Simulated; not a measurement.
# Ag, first-principles data

Ag:
```cif
data_Ag4
_chemical_formula_sum 'Ag4'
_space_group_name_H-M_alt 'Fm-3m'
_space_group_IT_number 225
_space_group_name_Hall '-F 4 2 3'
_cell_length_a 4.00246
_cell_length_b 4.00246
_cell_length_c 4.00246
_cell_angle_alpha 90.000
_cell_angle_beta 90.000
_cell_angle_gamma 90.000
loop_
_atom_site_label
_atom_site_type_symbol
_atom_site_symmetry_multiplicity
_atom_site_Wyckoff_symbol
_atom_site_fract_x
_atom_site_fract_y
_atom_site_fract_z
_atom_site_occupancy
Ag1 Ag 4 a 0.00000 0.00000 0.00000 1
```
(The calculation used a cell of 1 atom; values per cell refer to that cell.)

Space group Fm-3m (No. 225), fcc (Cu type); conventional cell a = b = c = 4.002 Å, α = β = γ = 90.00°.

Method: DFT-LDA with PAW potentials. Structure relaxed to zero pressure with the same functional. Other levels are named where they apply.

Cell and energy:

```yaml
volume_per_atom: 16.03 Å³
density: 11.17 g/cm³
```

Electronic structure:

```yaml
electronic_character: metallic (no gap)
Density of states at the Fermi level: 0.26 states/eV per atom (mean over ±0.08 eV)
```

Mechanics:

```yaml
Bulk modulus (Birch–Murnaghan fit): 138 GPa
Pressure derivative B′: 5.7
Elastic constants (relaxed ions, GPa): C11 = 167, C12 = 125, C44 = 59.7
mechanical_stability: stable (all eigenvalues of C positive)
hill_bulk_and_shear_moduli: 139 and 39.4 GPa
Young's modulus: 108 GPa
Poisson's ratio: 0.37
debye_temperature_from_the_elastic_constants: 250 K
```

Phonons:

```yaml
dynamical_stability_on_the_path: stable (no imaginary branch)
zero_point_energy: 22.6 meV/atom
Vibrational entropy at 300 K: 40.3 J/(K·mol of atoms)
```

Measured values beside these (the calculation is for a static lattice, so differences also hold thermal and zero-point effects unless the basis says static lattice):

```tsv
quantity	measured	LDA	basis and source
a (Å)	4.062	4.002	static lattice; 0 K; static lattice: zero-point anharmonic expansion removed; as given in Daniel Mejia-Rodriguez, S. B. Trickey, Physical review. B. (2018), arXiv:1807.09216
B₀ (GPa)	110	138	static lattice; 0 K; corrected for temperature and zero-point phonon effects; as given in H. Levämäki, M. P. J. Punkkinen, K. Kokko et al., Physical Review B (2014), arXiv:1402.3671
C11 (GPa)	131	167	0 K or low temperature; 0 K; low-temperature values given for 0 K; zero-point effects included; as given in Changle Li, Song Lu, Levente Vitos, Scripta Materialia (2021), arXiv:2102.01972
C12 (GPa)	97.3	125	0 K or low temperature; 0 K; low-temperature values given for 0 K; zero-point effects included; as given in Changle Li, Song Lu, Levente Vitos, Scripta Materialia (2021), arXiv:2102.01972
C44 (GPa)	51.1	59.7	0 K or low temperature; 0 K; low-temperature values given for 0 K; zero-point effects included; as given in Changle Li, Song Lu, Levente Vitos, Scripta Materialia (2021), arXiv:2102.01972
```

The cell keeps a stress of up to 0.2 GPa. The LDA relaxation kept the symmetry of its start. The run is not spin-polarised. As this level gives no gap, shear constants depend on the k-mesh and smearing (Fermi–Dirac, 0.1 eV here). As this level gives no gap, phonon frequencies hold no LO–TO term and depend on the k-mesh and smearing (Fermi–Dirac, 0.1 eV here). Scalar-relativistic: spin–orbit coupling is off unless named, which matters more the heavier the elements.

Potentials: the earlier of the program's two PAW sets. The files were generated under PBE; for other functionals the program regenerates the frozen cores, and for LDA and PBEsol the local potential too.
